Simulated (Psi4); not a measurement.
# C2H5N (N-methylmethanimine) at HF/aug-cc-pVDZ

What is the vertical electron affinity of C2H5N (N-methylmethanimine) at HF/aug-cc-pVDZ? 

Program for the calculation: Psi4 1.11.

4 further runs of the same task are left out: 1 that didn't finish, 3 set aside as unsound or not needed.

**Experimental background.**

NIST CCCBDB quotes, for the gas: dipole moment 1.53 D.

The runs below are set against these values where they give the same quantity.

## (1) The molecule

The species is C2H5N (8 atoms), meant as a singlet with charge 0. As SMILES, `C=NC`. The shape is that of a PBE0-D4/def2-TZVP optimisation.

Bond lengths: C1–N2 1.257 Å, N2–C3 1.439 Å, C1–H4 1.100 Å, C1–H5 1.090 Å, C3–H6 1.100 Å, C3–H7 1.093 Å, C3–H8 1.093 Å. Angles: C1–N2–C3 117.9°, N2–C1–H4 123.2°, N2–C1–H5 119.4°, N2–C3–H6 113.7°, N2–C3–H7 109.0°, N2–C3–H8 109.1°, H4–C1–H5 117.3°, H6–C3–H7 109.1°, H6–C3–H8 109.1°, H7–C3–H8 106.7°.

## (2) Energy and forces at HF/aug-cc-pVDZ

Contents of run.py:

```python
import psi4

psi4.set_memory(1600000000)
psi4.set_num_threads(1)
psi4.set_output_file('c2h5n.out', False)

m = psi4.geometry("""
0 1
C     -0.710300     0.748600    -0.789300
N      0.446000     0.313400    -0.558400
C      0.623700    -0.564000     0.568100
H     -1.585200     0.492200    -0.173900
H     -0.872600     1.413800    -1.636900
H     -0.302900    -0.759200     1.127700
H      1.036200    -1.514100     0.218000
H      1.365100    -0.130600     1.244700
symmetry c1
no_reorient
no_com
""")

psi4.set_options({
    'basis': 'aug-cc-pVDZ',
    'puream': True,
    'e_convergence': 1e-09,
    'd_convergence': 1e-08,
    'scf_type': 'pk',
})

e_tot = psi4.gradient("scf")
print('gradient / Eh bohr^-1')
print(e_tot.np.round(6))
for k, v in sorted(psi4.core.scalar_variables().items()):
    print(f'{k:45s} {v:18.10f}')
```

Started as:

```bash
python run.py
```

c2h5n.out:

```text
[...]
  Running in c1 symmetry.
[...]
  Nuclear repulsion =   72.513254301366899
[...]
  Multiplicity = 1
[...]
  Nalpha       = 12
  Nbeta        = 12
[...]
    Number of basis functions: 114
[...]
   @RHF iter   1:  -132.97782517766476   -6.61683e-01   3.52181e-03 ADIIS/DIIS
[...]
   @RHF iter  11:  -133.08039202436299   -2.85922e-11   8.18506e-09 DIIS
[...]
    Orbital Energies [Eh]
    ---------------------
    Doubly Occupied:
       1A    -15.573373     2A    -11.279982     3A    -11.255281
       4A     -1.237303     5A     -0.962575     6A     -0.794785
       7A     -0.658041     8A     -0.632708     9A     -0.590829
      10A     -0.530628    11A     -0.420463    12A     -0.408381
[...]
  @RHF Final Energy:  -133.08039202436299
   => Energetics <=
    Nuclear Repulsion Energy =             72.5132543013668993
    One-Electron Energy =                -322.4985963966977351
    Two-Electron Energy =                 116.9049500709678568
    Total Energy =                       -133.0803920243629932
[...]
 Multipole Moments:
 ------------------------------------------------------------------------------------
     Multipole            Electronic (a.u.)      Nuclear  (a.u.)        Total (a.u.)
 ------------------------------------------------------------------------------------
 L = 1.  Multiply by 2.5417464519 to convert [e a0] to [Debye]
 Dipole X            :         -4.8238761            4.2386557           -0.5852204
 Dipole Y            :         -5.4122206            5.2978472           -0.1143734
 Dipole Z            :          8.7542441           -8.4213755            0.3328686
 Magnitude           :                                                    0.6829097
[...]
  -Total Gradient:
     Atom            X                  Y                   Z
    ------   -----------------  -----------------  -----------------
       1       -0.006165293431     0.001927537576    -0.000746595773
       2        0.013113215499    -0.006133518314     0.004307005998
       3       -0.003172628178     0.005312264558    -0.006126008045
       4       -0.004212432280    -0.001243092087     0.002970777199
       5       -0.000312199923     0.002137906052    -0.002822114035
       6       -0.002762663034    -0.000732970521     0.001882158714
       7        0.001495019494    -0.001626204071    -0.000493809713
       8        0.002016981852     0.000358076807     0.001028585655
[...]
```

On the terminal:

```text
gradient / Eh bohr^-1
[[-0.006165  0.001928 -0.000747]
 [ 0.013113 -0.006134  0.004307]
 [-0.003173  0.005312 -0.006126]
 [-0.004212 -0.001243  0.002971]
 [-0.000312  0.002138 -0.002822]
 [-0.002763 -0.000733  0.001882]
 [ 0.001495 -0.001626 -0.000494]
 [ 0.002017  0.000358  0.001029]]
CURRENT ENERGY                                   -133.0803920244
CURRENT REFERENCE ENERGY                         -133.0803920244
DD SOLVATION ENERGY                                 0.0000000000
HF KINETIC ENERGY                                 132.8903212300
HF POTENTIAL ENERGY                              -265.9707132544
HF TOTAL ENERGY                                  -133.0803920244
HF VIRIAL RATIO                                     2.0014302832
NUCLEAR REPULSION ENERGY                           72.5132543014
ONE-ELECTRON ENERGY                              -322.4985963967
PCM POLARIZATION ENERGY                             0.0000000000
PE ENERGY                                           0.0000000000
SCF ITERATION ENERGY                             -133.0803920244
SCF ITERATIONS                                     11.0000000000
SCF TOTAL ENERGY                                 -133.0803920244
TWO-ELECTRON ENERGY                               116.9049500710
```

It took 12 s on 1 thread of Intel Xeon 6975P-C (Granite Rapids), shared host; peak memory 0.52 GiB.

## (3) The doublet anion, same level

Contents of c2h5n.xyz:

```xyz
8
C2H5N
C     -0.710300     0.748600    -0.789300
N      0.446000     0.313400    -0.558400
C      0.623700    -0.564000     0.568100
H     -1.585200     0.492200    -0.173900
H     -0.872600     1.413800    -1.636900
H     -0.302900    -0.759200     1.127700
H      1.036200    -1.514100     0.218000
H      1.365100    -0.130600     1.244700
```

Contents of run.py:

```python
import psi4

psi4.set_memory(1600000000)
psi4.set_num_threads(1)
psi4.core.set_output_file('psi4.out', False)

with open('c2h5n.xyz') as f:
    atoms = ''.join(f.readlines()[2:])
m = psi4.geometry('-1 2\n' + atoms + 'symmetry c1')

psi4.set_options({
    'reference': 'uhf',
    'puream': True,
    'e_convergence': 1e-09,
    'd_convergence': 1e-08,
    'scf_type': 'pk',
    'maxiter': 100,
})

energy_value, wavefunction = psi4.gradient("scf/aug-cc-pVDZ", return_wfn=True)
psi4.oeprop(wavefunction, "MAYER_INDICES", "LOWDIN_CHARGES", "WIBERG_LOWDIN_INDICES", title="SCF")
print('gradient / Eh bohr^-1')
print(energy_value.np.round(6))
print(f'energy = {wavefunction.energy():.10f} Eh')
```

Started as:

```bash
python run.py
```

psi4.out:

```text
[...]
  Running in c1 symmetry.
[...]
  Nuclear repulsion =   72.513254301366899
[...]
  Multiplicity = 2
[...]
  Nalpha       = 13
  Nbeta        = 12
[...]
    Number of basis functions: 114
[...]
   @UHF iter   1:  -132.74244076485317   -4.26299e-01   5.49761e-03 ADIIS/DIIS
[...]
   @UHF iter  27:  -133.04502473078199   -1.12266e-11   6.54742e-09 DIIS
[...]
   @S^2 Observed:                7.520891084E-01
[...]
    Orbital Energies [Eh]
    ---------------------
    Alpha Occupied:
       1A    -15.444862     2A    -11.151590     3A    -11.128511
       4A     -1.109322     5A     -0.837343     6A     -0.667314
       7A     -0.530502     8A     -0.505392     9A     -0.464720
      10A     -0.403390    11A     -0.293455    12A     -0.282236
      13A      0.034503
    Alpha Virtual:
      14A      0.126156    15A      0.135754    16A      0.142875
      17A      0.171744    18A      0.203822    19A      0.204281
      20A      0.243990    21A      0.252140    22A      0.267189
      23A      0.272659    24A      0.282963    25A      0.297181
[...]
  @UHF Final Energy:  -133.04502473078199
   => Energetics <=
    Nuclear Repulsion Energy =             72.5132543013668993
    One-Electron Energy =                -325.5155299048187771
    Two-Electron Energy =                 119.9572508726699027
    Total Energy =                       -133.0450247307819893
  UHF NO Occupations:
  HONO-2 :   11  A 1.9999481
  HONO-1 :   12  A 1.9990596
[...]
 Multipole Moments:
 ------------------------------------------------------------------------------------
     Multipole            Electronic (a.u.)      Nuclear  (a.u.)        Total (a.u.)
 ------------------------------------------------------------------------------------
 L = 1.  Multiply by 2.5417464519 to convert [e a0] to [Debye]
 Dipole X            :          3.1914774           -0.8654080            2.3260694
 Dipole Y            :          1.2941694           -1.1317762            0.1623932
 Dipole Z            :         -2.7183368            1.7868560           -0.9314808
 Magnitude           :                                                    2.5109016
[...]
  -Total Gradient:
     Atom            X                  Y                   Z
    ------   -----------------  -----------------  -----------------
       1       -0.002294704077     0.004073492235    -0.004840802974
       2        0.008506024405    -0.006657220440     0.006430668435
       3        0.000485078615     0.004867521563    -0.006678541086
       4       -0.005054915521    -0.002816294459     0.005363017936
       5        0.000385769838     0.001360098586    -0.001988595407
       6       -0.004978380618    -0.000430975416     0.002193659583
       7        0.001422456532    -0.000358803733    -0.000387320308
       8        0.001528670826    -0.000037818336    -0.000092086179
[...]
```

Standard output:

```text
gradient / Eh bohr^-1
[[-2.295e-03  4.073e-03 -4.841e-03]
 [ 8.506e-03 -6.657e-03  6.431e-03]
 [ 4.850e-04  4.868e-03 -6.679e-03]
 [-5.055e-03 -2.816e-03  5.363e-03]
 [ 3.860e-04  1.360e-03 -1.989e-03]
 [-4.978e-03 -4.310e-04  2.194e-03]
 [ 1.422e-03 -3.590e-04 -3.870e-04]
 [ 1.529e-03 -3.800e-05 -9.200e-05]]
energy = -133.0450247308 Eh
```

Wall time 15 s (1 thread of Intel Xeon 6975P-C (Granite Rapids), shared host); peak memory 0.53 GiB.

## (4) Results

Level: HF/aug-cc-pVDZ.

```
                                         quantity          value
                      singlet C2H5N: total energy  -133.08039 Eh
                     singlet C2H5N: dipole moment         1.74 D
                       singlet C2H5N: HOMO energy      -11.11 eV
                       singlet C2H5N: LUMO energy        0.98 eV
                     singlet C2H5N: HOMO–LUMO gap       12.09 eV
          singlet C2H5N: largest force on an atom     0.777 eV/Å
                      doublet anion: total energy  -133.04502 Eh
doublet anion: HOMO energy (highest over α and β)        0.94 eV
 doublet anion: LUMO energy (lowest over α and β)        3.43 eV
                              doublet anion: ⟨S²⟩          0.752
          doublet anion: largest force on an atom     0.646 eV/Å
vertical electron affinity (to the doublet anion)      -0.962 eV
```

The anion lies 0.96 eV (92.9 kJ/mol) above the neutral: the electron isn't bound at this level, and such a value depends on the basis. Hartree–Fock misses the correlation that binds many anions. The largest force (singlet C2H5N) is 0.78 eV/Å: the shape isn't a stationary point for this species at this level. At HF/aug-cc-pVDZ: Experiment gives 1.53 D for the dipole moment (NIST CCCBDB), so the computed value is 0.21 D (13 %) too high. The HOMO (doublet anion) lies at positive energy, 0.94 eV: the electron is unbound at this level or held by a compact basis; values depend on the basis.
